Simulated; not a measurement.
According to plane-wave PAW PBEsol, BaTiO3 in the cubic perovskite structure (Pm-3m) relaxes to a = 3.970 Å. Ba has 12 nearest neighbours from 2.81 Å (cuboctahedral); Ti has 6 nearest neighbours from 1.99 Å (octahedral). Against the elements it lies at -3.18 eV/atom, with no fitted shifts.

The Kohn–Sham gap is 1.82 eV (indirect). The valence maximum lies at R and the conduction minimum at Γ. HSE06 on the same cell gives 3.26 eV. Gap from PBEsol with spin–orbit coupling: 1.80 eV.

An equation-of-state fit gives a bulk modulus of 180 GPa. The relaxed-ion elastic constants in GPa are C11 = 319, C12 = 111, C44 = 126. The elastic constants imply a Debye temperature near 617 K. Perturbation theory gives ε∞ = 6.73. Born charges are Ba +2.78, Ti +7.34, O -3.37 e.

Measured, for comparison: gap (eV) 3.20 [temperature not stated; as given in Yu-ichiro Matsushita, Kazuma Nakamura, Atsushi Oshiyama, Physical Review B (2011), arXiv:1104.2769] against 1.82 (1.80 with spin–orbit coupling); HSE06 3.26; a (Å) 4.001 [high temperature; as given in Yubo Zhang, Jianwei Sun, John P. Perdew et al., Physical review. B. (2017), arXiv:1702.04817] against 3.970; B₀ (GPa) 162 [temperature not stated; as given in Yu-ichiro Matsushita, Kazuma Nakamura, Atsushi Oshiyama, Physical Review B (2011), arXiv:1104.2769] against 180. The calculation is for a static lattice.

This is a known high-temperature phase of the composition, computed here at zero pressure and temperature. Symmetry was held in the PBEsol relaxation; its stability against distortions is not shown here. The run is not spin-polarised. The references are the lowest solids computed at this level, not always the standard phases (solids in place of the gases). Scalar-relativistic: spin–orbit coupling is off unless named, which matters more the heavier the elements.

Potentials: the earlier of the program's two PAW sets. The files were generated under PBE; for other functionals the program regenerates the frozen cores, and for LDA and PBEsol the local potential too.
